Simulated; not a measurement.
# Stiff and light: specific stiffness

A comparison from first-principles data. The pitch of a micro-beam scales with √(E/ρ), and the ratio of shear to bulk modulus hints at brittleness.

diamond serves as the reference. A doubly clamped beam 20 μm long and 500 nm thick, first flexural mode, no residual stress.

Computed with a plane-wave PAW program. K, G: r²SCAN, elastic tensor, Hill average; density, volume per atom: r²SCAN, relaxed cell.

Definitions used: Pugh ratio k = G/K (over about 0.57 points to brittle, under it to ductile behaviour); E = 9KG/(3K + G); bar speed = √(E/ρ); f = 1.028 √(E/ρ) t/L², in MHz for km/s, nm and μm.

| crystal | K (GPa) | G (GPa) | density (g/cm³) | V (Å³/atom) | measured K (GPa) | k = G/K | E (GPa) | bar speed (km/s) | beam frequency (MHz) |
|---|---|---|---|---|---|---|---|---|---|
| WC (P-6m2) | 403 | 298 | 15.61 | 10.41 | – | 0.74 | 717.2 | 6.78 | 8.71 |
| 6H-AlN | 211 | 133 | 3.27 | 10.42 | – | 0.63 | 330 | 10.05 | 12.9 |
| TiC (rock salt) | 262 | 193 | 4.91 | 10.13 | – | 0.74 | 464.9 | 9.73 | 12.5 |
| ZrO2 (Pca2₁) | 206 | 107 | 5.99 | 11.39 | – | 0.52 | 273.6 | 6.76 | 8.69 |
| HfC (rock salt) | 245 | 195 | 12.66 | 12.49 | – | 0.80 | 462.3 | 6.04 | 7.76 |
| ZrC (rock salt) | 230 | 172 | 6.56 | 13.07 | – | 0.75 | 413.0 | 7.93 | 10.2 |
| BBi (zinc blende) | 80.2 | 66.6 | 8.82 | 20.68 | – | 0.83 | 156.5 | 4.21 | 5.41 |
| cubic BN | 392 | 404 | 3.50 | 5.88 | 400 | 1.03 | 902.1 | 16.05 | 20.6 |
| diamond, reference | 451 | 549 | 3.54 | 5.64 | 442 | 1.22 | 1172 | 18.20 | 23.4 |
| TiN (rock salt) | 296 | 202 | 5.42 | 9.48 | – | 0.68 | 493.7 | 9.54 | 12.3 |
| Sc3InB (anti-perovskite) | 82.3 | 60.9 | 4.22 | 20.52 | – | 0.74 | 146.6 | 5.89 | 7.57 |
| TiB2 (P6/mmm) | 260 | 269 | 4.52 | 8.51 | – | 1.03 | 600 | 11.52 | 14.8 |
| SiC (P6₃mc, hP16) | 228 | 203 | 3.22 | 10.33 | – | 0.89 | 470 | 12.08 | 15.5 |
| ZrB2 (P6/mmm) | 243 | 239 | 6.07 | 10.28 | – | 0.98 | 540 | 9.43 | 12.1 |

Started from generated or typed cells, with no claim that the phase is known: 6H-AlN; BBi (zinc blende). Runs started from generated or typed cells of the structure named: WC; TiC; cubic BN; diamond; TiN; TiB2. Whether these are the forms stable at ambient conditions was not checked: Sc3InB (anti-perovskite); SiC (P6₃mc, hP16). Of the phases: diamond is metastable against graphite at zero pressure. Over 15 meV/atom above the lowest phase of their formula at hand: 6H-AlN (17 meV/atom, r²SCAN), ZrO2 (17 meV/atom, r²SCAN), cubic BN (60 meV/atom, r²SCAN, against a layered phase and without a dispersion term, so no safe guide to which is stabler). Spin–orbit coupling is left out unless named.

For Sc3InB (anti-perovskite), step by step:

k = 60.9/82.3 = 0.74; E = 9 × 82.3 × 60.9/(3 × 82.3 + 60.9) = 146.6 GPa; bar speed: √(146.6/4.22) = 5.89 km/s; f = 1.028 × 5.89 × 500/20² = 7.57 MHz.

By beam frequency (highest first): diamond (23.4 ± 0.46), cubic BN (20.6 ± 0.42), SiC (P6₃mc, hP16) (15.5 ± 0.32), TiB2 (14.8 ± 0.30), 6H-AlN (12.9 ± 0.28), TiC (12.5 ± 0.27) ≈ TiN (12.3 ± 0.26) ≈ ZrB2 (12.1 ± 0.25), ZrC (10.2 ± 0.22), WC (8.71 ± 0.19) ≈ ZrO2 (8.69 ± 0.19), HfC (7.76 ± 0.16) ≈ Sc3InB (anti-perovskite) (7.57 ± 0.16), BBi (zinc blende) (5.41 ± 0.11). The ± follows from allowances picked for this note (K 5 %, G 5 %, density 1 %), carried to first order and added in quadrature; ≈ joins neighbours closer than their two ± added in quadrature. At the edge of that rule, so that a last digit could turn the call: 6H-AlN and TiC. On this figure 0 of 13 candidates do clearly better than the reference.

K falls with volume per atom in these rows (rank correlation −0.80 over 14 rows). The usual reason: bulk modulus is bond energy per volume, so short bonds count steeply.

K, computed minus measured: cubic BN −2 %, diamond +2 %.

Polycrystal averages of solids that hold B, C, N, O or Si, with a universal anisotropy index under 0.8. Film stress and anchors shift real frequencies, and Pugh's ratio is a rule of thumb. Where several phases of a formula are at hand, those over 0.1 eV/atom above the lowest were not drawn (by r²SCAN where it compared them, else by the largest value; a layered or molecular lowest phase counts only with a dispersion term); other phases could lie lower still. Rows are perfect crystals in the structures named, stable or not; films, defects and interfaces will differ. Rows were sampled with a lean to familiar crystals, related or not, whatever their agreement with measurement; tables with many equal figures were not kept. Limits of the draw: G over 60 GPa and over half of K, three elements at most and B, C, N, O or Si among them, no carbonates, anisotropy index under 0.8; for moduli and speeds, an anisotropy index under 2.5, no layered crystals; no unfamiliar magnets, and cubic perovskites only if shown or known to be stable. As a rule kept out of such tables: 4f compounds, open-shell compounds run without a Hubbard term, cells found unstable in the tests at hand, cells close to a higher symmetry, and runs set to a pressure or over 12 % in volume from the crystal's fullest run. A dash marks a value that is not given here.

A measured value of the kinds listed is shown where the reference table holds a checked lead value of that kind for the structure, not marked there as doubtful, approximate or recalled, whatever its agreement with ours; values from the Materials Project, the COD, web pages and sources after 2024 are not used, and direct gaps only where our runs find the gap direct. Sources of the measured entries: cubic BN K (from single-crystal Cij; temperature not stated), diamond K (from single-crystal Cij; temperature not stated), as given in Råsander et al. 2015, arXiv:1505.02379. Differences from them hold thermal and zero-point effects unless the basis says static lattice.
